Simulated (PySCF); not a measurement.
**Isomers of C5H7N: computed energies against enthalpies of formation**

**The experiment to reproduce.**

CRC Handbook of Chemistry and Physics lists, for the gas at 298.15 K: enthalpy of formation of `Cc1ccc[nH]1` (2-methyl-1H-pyrrole) 74 kJ/mol; enthalpy of formation of `Cn1cccc1` 103.1 kJ/mol.

The results are set against them at the end.

Differences of these values give the isomerisation enthalpies. Geometries: PBE0-D3(BJ)/def2-SVP; runs in PySCF, gas phase, with a dispersion term only where the level names one. Total electronic energies (Eh):

```
     SMILES  PBE0-D3(BJ)/def2-SVP
Cc1ccc[nH]1            -249.02853
   Cn1cccc1            -249.01697
```

Geometry of `Cc1ccc[nH]1` (Å):
```
atom  x, y, z in Å
C1     1.7131   -0.5130    1.0021
C2     0.4682   -0.1689    0.2635
C3     0.1020   -0.3919   -1.0502
C4    -1.2025    0.1443   -1.2364
C5    -1.5964    0.6792   -0.0300
N6    -0.5779    0.4819    0.8626
H7     2.2264    0.3823    1.3924
H8     2.4136   -1.0297    0.3329
H9     1.5178   -1.1816    1.8579
H10    0.7175   -0.8915   -1.7964
H11   -1.7885    0.1390   -2.1534
H12   -2.5157    1.1822    0.2615
H13   -0.5925    0.7741    1.8293
```

Geometry of `Cn1cccc1` (Å):
```
atom  x, y, z in Å
C1     1.7161    0.5506    0.3603
N2     0.2826    0.5442    0.2388
C3    -0.5010   -0.5763    0.1808
C4    -1.8061   -0.1839   -0.0318
C5    -1.8076    1.2344   -0.1115
C6    -0.5030    1.6497    0.0555
H7     2.0470    1.5049    0.7919
H8     2.2124    0.4178   -0.6155
H9     2.0410   -0.2575    1.0308
H10   -0.0658   -1.5667    0.3000
H11   -2.6666   -0.8457   -0.1092
H12   -2.6686    1.8824   -0.2632
H13   -0.0692    2.6479    0.0625
```

Zero-point and thermal terms are left out, so the computed numbers are electronic energies.

## Comparison

Relative to `Cc1ccc[nH]1`, the lowest by measurement, in kJ/mol (measured: enthalpies at 298.15 K; computed: electronic energies):

```csv
SMILES,measured,PBE0-D3(BJ)/def2-SVP
Cc1ccc[nH]1,0.0,0.0
Cn1cccc1,29.1,30.3
```

Measured values: 74 kJ/mol (298.15 K; CRC Handbook of Chemistry and Physics) for the first row; the others come from the same table. Unsigned miss: PBE0-D3(BJ)/def2-SVP 1.2 kJ/mol. Where a level misses, the cause wasn't examined.

Of two timed runs behind this (PBE0-D3(BJ)/def2-SVP geometry optimisation; inputs of 13 atoms), the shorter needed 39 s of wall time and the longer 67 s, on one thread of Arm Neoverse V2 (where recorded). Some hosts were shared with other jobs.
